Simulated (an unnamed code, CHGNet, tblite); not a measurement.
# Ladder of methods for the elastic constant C44 of zinc-blende GaP

Reference value: 70 GPa (measured, temperature not stated, no zero-point or thermal correction; as tabulated in Råsander and Moram (2015), arXiv:1505.02379).

Question: What do GFN2-xTB, CHGNet-r²SCAN, LDA, PBE, PBEsol, r²SCAN, PBE0, r²SCANh, Hartree–Fock give, and how far is each from the reference?

Answer: 
| level (code) | value (GPa) | cell (Å³/atom) | difference (%) |
|---|---|---|---|
| GFN2-xTB (tblite) | 28.5 | 22.99 | -59 |
| CHGNet-r²SCAN (CHGNet) | 20.3 | 20.32 | -71 |
| LDA (unnamed code) | 71.0 | 19.59 | +1.4 |
| PBE (unnamed code) | 64.5 | 20.87 | -7.9 |
| PBEsol (unnamed code) | 67.4 | 20.11 | -3.7 |
| r²SCAN (unnamed code) | 73.1 | 20.25 | +4.4 |
| PBE0 (unnamed code) | 72.5 | 20.35 | +3.6 |
| r²SCANh (unnamed code) | 74.9 | 20.17 | +7.0 |
| Hartree–Fock (unnamed code) | 82.9 | 21.35 | +18.4 |

The reference's temperature isn't stated, so close values are not ranked against it. Off by more than 25 % (a bound picked here): GFN2-xTB (-59 %), CHGNet-r²SCAN (-71 %).

The measured value isn't corrected to a static lattice, so vibrations enter the comparison. A static lattice is as a rule stiffer than a warm one, by over a tenth in soft solids.  GFN2-xTB: the method was fitted mainly to molecules. GFN2-xTB: the run uses a supercell at the zone centre in place of a k mesh. Each level is taken at its own relaxed cell. Cutoffs and k meshes differ between the levels. The unnamed code's density-functional and Hartree–Fock values are scalar-relativistic unless marked +SOC, with PAW data made under PBE.

Machine-learned potentials (CHGNet-r²SCAN) are trained on DFT data, which may include these solids.

Differences are worked out from the printed values.

The unnamed code is a first-principles code.
